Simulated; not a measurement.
## Equilibrium lattice constant a of some elemental metals

Method: Hartree–Fock (plane waves, PAW). References are measured values corrected to a static lattice or taken at low temperature (these still hold zero-point motion).

Values in Å.

```
solid   reference  Hartree–Fock  error (%)
------  ---------  ------------  ---------
bcc Ta      3.299         3.395      +2.91
bcc Mo      3.141         3.181      +1.27
fcc Ir      3.831         3.846      +0.39
fcc Sr      6.045         6.504      +7.59
bcc Rb      5.576         6.280      +12.6
bcc Na      4.214         4.510      +7.02
fcc Cu      3.595         3.979      +10.7
```

Over these 7 solids the mean error is +6.07 %, the mean absolute error 6.07 % (median 7.02 %), and the worst case bcc Rb at +12.6 %; the value is too high in 7 of 7 cases.

All these references are brought to a static lattice.

Spin–orbit coupling is left out, also for the solids with elements from indium on (bcc Ta, fcc Ir); its size isn't shown.

Differences are worked out from the printed values.

Caveats: the cell's volume is over a tenth larger than the measured one for fcc Sr, bcc Rb, bcc Na and fcc Cu, in the same fcc or bcc structure. The program's density-functional and Hartree–Fock values are scalar-relativistic unless marked +SOC, with PAW data made under PBE.

The program's runs of these crystals have no spin polarisation.

Not in this set, of the elemental metals with a reference value in our tables and a result at some level: 19 for a reference at room or unstated temperature (hcp Be, hcp Cd, hcp Co, hcp Hf, body-centred tetragonal In and 14 more); 18 for no value at Hartree–Fock (not run, a failed fit, an unstable or unbound cell, or a value held back for tests). These can be a level's worst cases. Layered and molecular crystals are counted apart. The metals Ce to Yb are counted apart.

References as tabulated in Mejia-Rodriguez and Trickey (2018), arXiv:1807.09216; Csonka et al. (2009), arXiv:0903.4037.
